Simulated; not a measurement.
**Cubic BN: properties by level of theory**

Reference values: lattice constant a 3.593 Å (measured, corrected for zero-point motion; as tabulated in Goldzak et al. (2022), arXiv:2208.04865); bulk modulus 410 GPa (measured, 0 K value with the zero-point phonon effect removed, our sources range from 388 to 410; as tabulated in Mejia-Rodriguez and Trickey (2018), arXiv:1807.09216); band gap 6.2 eV (measured, 300 K, no zero-point or thermal correction; as tabulated in arXiv:1206.3780).

```json
[
 {"level (code)": "PBE", "lattice constant a (Å)": "3.625", "bulk modulus (GPa)": "372", "band gap (eV)": "4.47"},
 {"level (code)": "PBEsol-D3(BJ)", "lattice constant a (Å)": "3.593", "bulk modulus (GPa)": "[?]", "band gap (eV)": "4.31"},
 {"level (code)": "Hartree–Fock", "lattice constant a (Å)": "3.599", "bulk modulus (GPa)": "[?]", "band gap (eV)": "13.72"}
]
```

Question: What belongs in the gaps?

Answer: 
- PBEsol-D3(BJ), bulk modulus (GPa): 393
- Hartree–Fock, bulk modulus (GPa): 431

Differences from the reference values (errors of the level alone only where the reference is corrected to a static lattice):

```
level          lattice constant a (%)  bulk modulus (%)  band gap (eV)
-------------  ----------------------  ----------------  -------------
PBE                             +0.89              -9.3          -1.73
PBEsol-D3(BJ)                    0.00              -4.1          -1.89
Hartree–Fock                    +0.17              +5.1          +7.52
```

Nearest: lattice constant a, PBEsol-D3(BJ); bulk modulus, PBEsol-D3(BJ) (anywhere in the sources' range of 388 to 410 GPa, though only narrowly ahead of Hartree–Fock at its upper end); band gap, PBE or PBEsol-D3(BJ).

Computed values are for a static lattice.  Lattice constants and bulk moduli come from each level's own equation of state. Band gaps are at the measured cell for PBE and Hartree–Fock, and at the level's own relaxed cell for PBEsol-D3(BJ). Cutoffs and k meshes differ between the levels. The program's density-functional and Hartree–Fock values are scalar-relativistic unless marked +SOC, with PAW data made under PBE.

The program's density-functional and Hartree–Fock values are scalar-relativistic unless marked +SOC, with PAW data made under PBE.

Differences are worked out from the printed values.

Computed values are for the static lattice.
